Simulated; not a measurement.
**Bulk modulus B0 of some elemental metals**

Method: PBEsol+SOC (plane waves, PAW). References are measured values corrected to a static lattice or taken at low temperature (these still hold zero-point motion). The table is a random draw of 8 from 13 solids with such references.

Values in GPa.

| solid | reference | PBEsol+SOC | error (%) |
|---|---|---|---|
| hcp Tl | 37.4 | 37.6 | +0.5 |
| hcp Hf | 110 | 113 | +2.7 |
| hcp Re | 369 | 387 | +4.9 |
| fcc Au | 182 | 182 | 0.0 |
| hcp Os | 425 | 427 | +0.5 |
| fcc Pt | 289 | 283 | -2.1 |
| bcc Cs | 2.11 (2.11–2.35) | 2.06 | -2.4 |
| bcc Ta | 198 | 207 | +4.5 |

Over these 8 solids the mean error is +1.1 %, the mean absolute error 2.2 % (median 2.2 %), and the worst case hcp Re at +4.9 %; the value is too high in 5 of 8 cases. Over all 13 the mean error is +0.9 % and the mean absolute error 2.4 % (median 2.3 %).

All these references are brought to a static lattice.

Brackets give the range of our sources, which can hold other temperatures.

Differences are worked out from the printed values.

Each level is taken at its own relaxed cell. The program's density-functional and Hartree–Fock values are scalar-relativistic unless marked +SOC, with PAW data made under PBE.

Not in this set, of the elemental metals with a reference value in our tables and a result at some level: 22 for no value at PBEsol+SOC (not run, a failed fit, an unstable or unbound cell, or a value held back for tests); 6 for sources at odds; 3 for a reference at room or unstated temperature. These can be a level's worst cases. Values held back for tests aren't counted. Layered and molecular crystals are counted apart. The metals Ce to Yb are counted apart.

References as tabulated in doi:10.1021/acs.jctc.3c00612; Levämäki et al. (2014), arXiv:1402.3671; Lejaeghere et al. (2013), arXiv:1204.2733; Mejia-Rodriguez and Trickey (2018), arXiv:1807.09216.
